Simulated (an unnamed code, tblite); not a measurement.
**Zinc-blende ZnTe, band gap**

Reference value: 2.43 eV (measured, zero-point renormalisation of 40 meV (experimental, the table's column) added back here, direct; inputs from Miglio et al. (2020), arXiv:2011.12765).

Q: What do GFN1-xTB, GFN2-xTB, LDA+SOC, PBE+SOC, PBEsol+SOC, r²SCAN+SOC, HSE06+SOC, PBE0+SOC give, and how far is each from the reference?

A: 
```csv
level (code),value (eV),cell (Å³/atom),error (eV)
GFN1-xTB (tblite),0.69,30.23,-1.74
GFN2-xTB (tblite),1.43,31.87,-1.00
LDA+SOC (unnamed code),0.76 (direct),28.22,-1.67
PBE+SOC (unnamed code),1.00 (direct),28.22,-1.43
PBEsol+SOC (unnamed code),0.91 (direct),28.22,-1.52
r²SCAN+SOC (unnamed code),1.58 (direct),28.22,-0.85
HSE06+SOC (unnamed code),1.99 (direct),28.22,-0.44
PBE0+SOC (unnamed code),2.60 (direct),28.22,+0.17
```

Leaving aside GFN1-xTB (doubt noted below), GFN2-xTB (doubt noted below): Closest of the ranked levels: PBE0+SOC (+0.17 eV). Farthest off among them: LDA+SOC (-1.67 eV). Of the ranked levels only PBE0+SOC lands within 0.3 eV.

Semilocal Kohn–Sham gaps run low as a rule, and all computed gaps are for a static lattice, while measured ones hold electron–phonon shifts unless said otherwise. Spin–orbit coupling is included only where a level's name says +SOC; with heavier elements it mostly lowers gaps and can invert bands.  GFN1-xTB, GFN2-xTB: the gap is read on the k mesh or supercell of the run alone and can be too large. GFN1-xTB, GFN2-xTB: the method was fitted mainly to molecules. Values are at the measured cell; GFN1-xTB at the level's own relaxed cell; GFN2-xTB at the level's own equilibrium cell. Cutoffs and k meshes differ between the levels. The unnamed code's density-functional and Hartree–Fock values are scalar-relativistic unless marked +SOC, with PAW data made under PBE.

Differences are worked out from the printed values.

The unnamed code is a program for electronic structure.
